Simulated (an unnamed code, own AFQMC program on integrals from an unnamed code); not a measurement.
# BN (triplet): AFQMC on the coupled-cluster ladder, aug-cc-pVTZ

Aim: compute BN (triplet) with auxiliary-field quantum Monte Carlo on the same integrals as coupled cluster, and set the energies side by side.

The runs use the unnamed code, Gaussian basis, and an in-house AFQMC program on its integrals; all values are calculated; aug-cc-pVTZ, frozen cores.

The runs, in order: PBE (unrestricted); r2SCAN (unrestricted); CCSD(T) on UHF; PBE0 (unrestricted); B3LYP (unrestricted); wB97M-V (unrestricted); B2PLYP (unrestricted); CCSDT(Q) on UHF; CCSD(T) on UHF; CCSD(T) on UHF; Phaseless AFQMC, CISD trial on UHF; Phaseless AFQMC, single-determinant trial on UHF; Free-projection AFQMC, CISD trial on UHF.

4 further runs of the same task are left out: 4 that didn't finish.

## (1) The system

The geometry is a PBE0/def2-TZVP stationary point (not a proven minimum) of the parent state, kept for this charge and spin.

2 atoms, charge 0, spin multiplicity 3.

Atoms are counted from 1 here; the program's logs count them from 0.

Bond lengths: B1–N2 1.262 Å.

## (2) PBE (unrestricted)

The input, in.yaml:

```yaml
crystal:
  periodic: [false, false, false]
  atoms:
    - {symbol: B, position_ang: [0.000000, 0.000000, 0.000000]}
    - {symbol: N, position_ang: [0.000000, 0.000000, 1.261538]}
basis:
  gaussian: {orbitals: aug-cc-pVTZ}
magnetization: {spin_polarized: true, initial_magnetization: 2}
hamiltonian: {xc: {name: PBE}}
output: {orbitals: {seedname: orbitals}}
```

On the command line:

```sh
$ dft run in.yaml --threads 1 --pin off --events-out ev --progress --plain --max-ram 5632MiB --backend cpu
```

Output:

```text
Functional definition: PBE
  name "PBE"
  cite "Perdew, Burke & Ernzerhof, Phys. Rev. Lett. 77, 3865 (1996) doi:10.1103/PhysRevLett.77.3865"
  parent pbe
  parameter kappa = 0.804
  parameter beta = 0.06672455060314922
  exchange = pbe_x(kappa = kappa, mu = beta*pi^2/3)
  correlation = pbe_c(beta = beta)
440 factors; their error is unknown
mean field evaluation 1: about -2152.7176 eV, gradient 3.7e1 eV
mean field evaluation 2: about -2102.2994 eV, gradient 8.9e1 eV
mean field evaluation 4: about -2158.6280 eV, gradient 3.6e0 eV
mean field evaluation 8: about -2158.6797 eV, gradient 2.0e-2 eV
mean field evaluation 16: about -2158.6797 eV, gradient 7.7e-5 eV
mean field evaluation 32: about -2157.5297 eV, gradient 6.5e-2 eV
mean field -2158.67967575 eV, -79.3300148782 hartree, gradient 9.7e-6 eV, S^2 2.004075; 7 other end points of the search recorded, 0 dependent functions left out
reference -2158.67971302 eV, -79.3300162477 hartree; 7, 5 occupied and 85, 87 virtual orbitals, 440 factors
Total energy: -2158.67971302 eV, -79.3300162477 hartree
```

It took 2.4 s on 1 thread of AMD EPYC 7R13 (Zen 3), shared host; peak memory 1.8 GiB.

From the report: ⟨S²⟩ of the determinant 2.004 (pure triplet: 2.00).

## (3) r2SCAN (unrestricted)

Changes to in.yaml since step 2:

```diff
@@ -8,3 +8,2 @@
 magnetization: {spin_polarized: true, initial_magnetization: 2}
-hamiltonian: {xc: {name: PBE}}
-output: {orbitals: {seedname: orbitals}}
+hamiltonian: {xc: {name: r2SCAN}}
```

The command is unchanged.

Output:

```text
Functional definition: r2SCAN
  name "r2SCAN"
  cite "Furness, Kaplan, Ning, Perdew & Sun, J. Phys. Chem. Lett. 11, 8208 (2020) doi:10.1021/acs.jpclett.0c02405"
  cite "Furness, Kaplan, Ning, Perdew & Sun, J. Phys. Chem. Lett. 11, 9248 (2020) doi:10.1021/acs.jpclett.0c03077"
  parent r2scan
  parameter k0 = 0.174
  parameter k1 = 0.065
  parameter a1 = 4.9479
  exchange = r2scan_x(k0 = k0, k1 = k1, a1 = a1)
  correlation = r2scan_c
440 factors; their error is unknown
mean field evaluation 1: about -2155.3089 eV, gradient 3.4e1 eV
mean field evaluation 2: about -2116.6180 eV, gradient 8.1e1 eV
mean field evaluation 4: about -2160.3589 eV, gradient 2.3e0 eV
mean field evaluation 8: about -2160.3732 eV, gradient 1.2e-1 eV
mean field evaluation 16: about -2160.3733 eV, gradient 4.3e-5 eV
mean field evaluation 32: about -2160.3733 eV, gradient 4.3e-5 eV
mean field -2160.37331788 eV, -79.3922550784 hartree, gradient 4.3e-5 eV, S^2 2.007620; 2 other end points of the search recorded, 0 dependent functions left out
reference -2160.37333281 eV, -79.3922556272 hartree; 7, 5 occupied and 85, 87 virtual orbitals, 440 factors
Total energy: -2160.37333281 eV, -79.3922556272 hartree
```

It took 2.5 s on 1 thread of AMD EPYC 7R13 (Zen 3), shared host; peak memory 1.8 GiB.

From the report: ⟨S²⟩ of the determinant 2.008 (pure triplet: 2.00).

## (4) CCSD(T) on UHF

Changes to in.yaml since step 3:

```diff
@@ -8,2 +8,2 @@
 magnetization: {spin_polarized: true, initial_magnetization: 2}
-hamiltonian: {xc: {name: r2SCAN}}
+correlation: {method: ccsd_t, electrons: outside_noble_gas, hamiltonian_folder: ham}
```

On the command line:

```sh
$ dft run in.yaml --threads 1 --pin off --events-out ev --progress --plain --max-ram 16896MiB --backend cuda --devices 0, --max-vram 18GiB
```

Output, shortened:

```text
Functional definition: HF
  name "HF"
  cite "Fock, Z. Phys. 61, 126 (1930) doi:10.1007/BF01340294"
  parent pbe
[...]
552 factors; integrals over basis functions are off by at most 1.2e-3 eV
[...]
mean field -2150.13942956 eV, -79.0161666194 hartree, gradient 1.6e-6 eV, S^2 2.031333; 11 other end points of the search recorded, 0 dependent functions left out
determinant -2150.13942956 eV, -79.0161666194 hartree, with singles and doubles -2156.63158277 eV, -79.2547488495 hartree
determinant -2148.75981167 eV, -78.9654665970 hartree, with singles and doubles -2154.77658755 eV, -79.1865790326 hartree
determinant -2148.73875864 eV, -78.9646929125 hartree, with singles and doubles -2155.50049453 eV, -79.2131821233 hartree
2 core orbitals not correlated: weight in the atoms' cores, before any rotation towards them, 1.000 or more for the frozen orbitals, at most 0.000 for the correlated occupied ones
reference -2150.13942956 eV, -79.0161666194 hartree; 5, 3 occupied and 85, 87 virtual orbitals, 552 factors
second order -5.96476626 eV of doubles, -0.00000000 eV of singles
cycle   1  -6.42419252 eV  change   -4.1e-1 eV  update   2.3e-2
[...]
cycle  11  -6.45979481 eV  change   -5.1e-6 eV  update   9.9e-6
perturbative correction -0.32381793 eV, -0.0119000895 hartree
Total energy: -2156.92304230 eV, -79.2654597897 hartree
```

It took 5 s on 1 × NVIDIA H100 80GB HBM3 with 1 thread of AMD EPYC 7R13 (Zen 3), shared host; peak host memory 1.8 GiB.

From the report: ⟨S²⟩ of the determinant 2.031 (pure triplet: 2.00); correlation -6.7836 eV; T1 0.036; largest double amplitude 0.04.

This run also writes the integrals to the folder ham.

## (5) PBE0 (unrestricted)

Changes to in.yaml since step 4:

```diff
@@ -8,2 +8,3 @@
 magnetization: {spin_polarized: true, initial_magnetization: 2}
-correlation: {method: ccsd_t, electrons: outside_noble_gas, hamiltonian_folder: ham}
+hamiltonian: {xc: {name: PBE0}}
+output: {orbitals: {seedname: orbitals}}
```

On the command line:

```sh
$ dft run in.yaml --threads 1 --pin off --events-out ev --progress --plain --max-ram 5632MiB --backend cpu
```

Output:

```text
Functional definition: PBE0
  name "PBE0"
  cite "Adamo & Barone, J. Chem. Phys. 110, 6158 (1999) doi:10.1063/1.478522"
  cite "Perdew, Burke & Ernzerhof, Phys. Rev. Lett. 77, 3865 (1996) doi:10.1103/PhysRevLett.77.3865"
  parent pbe
  parameter a = 0.25
  parameter kappa = 0.804
  parameter beta = 0.06672455060314922
  exchange = (1 - a)*pbe_x(kappa = kappa, mu = beta*pi^2/3) + a*exact_x
  correlation = pbe_c(beta = beta)
440 factors; their error is unknown
mean field evaluation 1: about -2154.5795 eV, gradient 3.1e1 eV
mean field evaluation 2: about -2133.8503 eV, gradient 6.7e1 eV
mean field evaluation 4: about -2158.7721 eV, gradient 1.4e0 eV
mean field evaluation 8: about -2158.7820 eV, gradient 1.1e-1 eV
mean field evaluation 16: about -2158.7822 eV, gradient 4.7e-5 eV
mean field -2158.78217828 eV, -79.3337817769 hartree, gradient 5.8e-5 eV, S^2 2.005631; 1 other end points of the search recorded, 0 dependent functions left out
reference -2158.78220546 eV, -79.3337827757 hartree; 7, 5 occupied and 85, 87 virtual orbitals, 440 factors
Total energy: -2158.78220546 eV, -79.3337827757 hartree
```

Run time: 1.1 s. Hardware: 1 thread of AMD EPYC 7R13 (Zen 3), shared host; peak memory 1.8 GiB.

From the report: ⟨S²⟩ of the determinant 2.006 (pure triplet: 2.00).

## (6) B3LYP (unrestricted)

Changes to in.yaml since step 5:

```diff
@@ -8,3 +8,2 @@
 magnetization: {spin_polarized: true, initial_magnetization: 2}
-hamiltonian: {xc: {name: PBE0}}
-output: {orbitals: {seedname: orbitals}}
+hamiltonian: {xc: {name: B3LYP}}
```

The command is unchanged.

Output, shortened:

```text
Functional definition: B3LYP
  name "B3LYP"
  cite "Stephens, Devlin, Chabalowski & Frisch, J. Phys. Chem. 98, 11623 (1994) doi:10.1021/j100096a001"
  cite "Becke, Phys. Rev. A 38, 3098 (1988) doi:10.1103/PhysRevA.38.3098"
  cite "Lee, Yang & Parr, Phys. Rev. B 37, 785 (1988) doi:10.1103/PhysRevB.37.785"
  cite "Vosko, Wilk & Nusair, Can. J. Phys. 58, 1200 (1980) doi:10.1139/p80-159"
[...]
440 factors; their error is unknown
[...]
mean field -2161.66793506 eV, -79.4398313823 hartree, gradient 3.8e-5 eV, S^2 2.003389; 1 other end points of the search recorded, 0 dependent functions left out
reference -2161.66812244 eV, -79.4398382685 hartree; 7, 5 occupied and 85, 87 virtual orbitals, 440 factors
Total energy: -2161.66812244 eV, -79.4398382685 hartree
```

Run time: 1.7 s. Hardware: 1 thread of AMD EPYC 7R13 (Zen 3), shared host; peak memory 1.8 GiB.

From the report: ⟨S²⟩ of the determinant 2.003 (pure triplet: 2.00).

## (7) wB97M-V (unrestricted)

Changes to in.yaml since step 6:

```diff
@@ -8,2 +8,3 @@
 magnetization: {spin_polarized: true, initial_magnetization: 2}
-hamiltonian: {xc: {name: B3LYP}}
+hamiltonian: {xc: {name: wB97M-V}}
+output: {orbitals: {seedname: orbitals}}
```

Launched as before.

Output, shortened:

```text
Functional definition: wB97M-V
  name "wB97M-V"
  cite "Mardirossian & Head-Gordon, J. Chem. Phys. 144, 214110 (2016) doi:10.1063/1.4952647"
  cite "Becke, J. Chem. Phys. 107, 8554 (1997) doi:10.1063/1.475007"
  cite "Vydrov & Van Voorhis, J. Chem. Phys. 133, 244103 (2010) doi:10.1063/1.3521275"
  # Of w^i u^j: cxij and so on, Table III.
[...]
  gx(w, u) = 1 - cx + cx01*u + cx10*w
  gss(w, u) = css00 + css04*u^4 + css10*w + css20*w^2 + css43*w^4*u^3
  gos(w, u) = cos00 + cos10*w + (cos20 + cos21*u)*w^2 + (cos60 + cos61*u)*w^6
[...]
      + integral(e_c_pw_mod_opposite_spin*gos(b97_w_opposite, b97_u_opposite)) + vv10(b, c)
440 factors; their error is unknown
156 factors; integrals over basis functions are off by at most 1.8e-5 eV
[...]
mean field -2160.82630886 eV, -79.4089021898 hartree, gradient 2.3e-5 eV, S^2 2.003259; 1 other end points of the search recorded, 0 dependent functions left out
reference -2160.82634940 eV, -79.4089036798 hartree; 7, 5 occupied and 85, 87 virtual orbitals, 440 factors
Total energy: -2160.82634940 eV, -79.4089036798 hartree
```

Run time: 3.4 s. Hardware: 1 thread of AMD EPYC 7R13 (Zen 3), shared host; peak memory 1.8 GiB.

From the report: ⟨S²⟩ of the determinant 2.003 (pure triplet: 2.00).

## (8) B2PLYP (unrestricted)

Changes to in.yaml since step 7:

```diff
@@ -8,3 +8,3 @@
 magnetization: {spin_polarized: true, initial_magnetization: 2}
-hamiltonian: {xc: {name: wB97M-V}}
-output: {orbitals: {seedname: orbitals}}
+hamiltonian: {xc: {name: B2PLYP}}
+correlation: {electrons: outside_noble_gas}
```

The command is unchanged.

Output, shortened:

```text
Functional definition: B2PLYP
  name "B2PLYP"
  cite "Grimme, J. Chem. Phys. 124, 034108 (2006) doi:10.1063/1.2148954"
  cite "Becke, Phys. Rev. A 38, 3098 (1988) doi:10.1103/PhysRevA.38.3098"
  cite "Lee, Yang & Parr, Phys. Rev. B 37, 785 (1988) doi:10.1103/PhysRevB.37.785"
[...]
552 factors; integrals over basis functions are off by at most 1.2e-3 eV
[...]
mean field -2157.77648771 eV, -79.2968233299 hartree, gradient 7.2e-6 eV, S^2 2.006266; 2 other end points of the search recorded, 0 dependent functions left out
2 core orbitals not correlated: weight in the atoms' cores, before any rotation towards them, 1.000 or more for the frozen orbitals, at most 0.000 for the correlated occupied ones
reference -2157.77660367 eV, -79.2968275913 hartree; 5, 3 occupied and 85, 87 virtual orbitals, 552 factors
second order -7.58491660 eV of doubles, -0.00000000 eV of singles
Total energy: -2159.82453115 eV, -79.3720875381 hartree
```

Wall time 2 s (1 thread of AMD EPYC 7R13 (Zen 3), shared host); peak memory 1.8 GiB.

From the report: ⟨S²⟩ of the determinant 2.006 (pure triplet: 2.00).

## (9) CCSDT(Q) on UHF

Changes to in.yaml since step 8:

```diff
@@ -8,3 +8,2 @@
 magnetization: {spin_polarized: true, initial_magnetization: 2}
-hamiltonian: {xc: {name: B2PLYP}}
-correlation: {electrons: outside_noble_gas}
+correlation: {method: ccsdt_q, electrons: outside_noble_gas}
```

On the command line:

```sh
$ dft run in.yaml --threads 1 --pin off --events-out ev --progress --plain --max-ram 16896MiB --backend cuda --devices 0, --max-vram 18GiB
```

Output, shortened:

```text
Functional definition: HF
  name "HF"
  cite "Fock, Z. Phys. 61, 126 (1930) doi:10.1007/BF01340294"
  parent pbe
[...]
1042 factors; integrals over basis functions are off by at most 2.1e-7 eV
[...]
mean field -2150.13943749 eV, -79.0161669109 hartree, gradient 5.9e-6 eV, S^2 2.031332; 11 other end points of the search recorded, 0 dependent functions left out
determinant -2150.13943749 eV, -79.0161669109 hartree, with singles and doubles -2156.63159951 eV, -79.2547494644 hartree
determinant -2148.75981831 eV, -78.9654668413 hartree, with singles and doubles -2154.77660622 eV, -79.1865797187 hartree
determinant -2148.73876710 eV, -78.9646932234 hartree, with singles and doubles -2155.50051024 eV, -79.2131827007 hartree
2 core orbitals not correlated: weight in the atoms' cores, before any rotation towards them, 1.000 or more for the frozen orbitals, at most 0.000 for the correlated occupied ones
reference -2150.13943749 eV, -79.0161669109 hartree; 5, 3 occupied and 85, 87 virtual orbitals, 1042 factors
second order -5.96477695 eV of doubles, -0.00000000 eV of singles
cycle   1  -6.15803325 eV  change   -1.9e-1 eV  update   8.4e-2
[...]
cycle  23  -6.81892792 eV  change   -3.4e-7 eV  update   1.7e-7
perturbative correction -0.02474232 eV, -0.0009092634 hartree
Total energy: -2156.98310772 eV, -79.2676671531 hartree
```

Wall time 19 s (1 × NVIDIA H100 80GB HBM3 with 1 thread of AMD EPYC 7R13 (Zen 3), shared host); peak host memory 1.8 GiB.

From the report: ⟨S²⟩ of the determinant 2.031 (pure triplet: 2.00); correlation -6.8437 eV; T1 0.041; largest double amplitude 0.05.

(Part 1 of 2 ends here.)
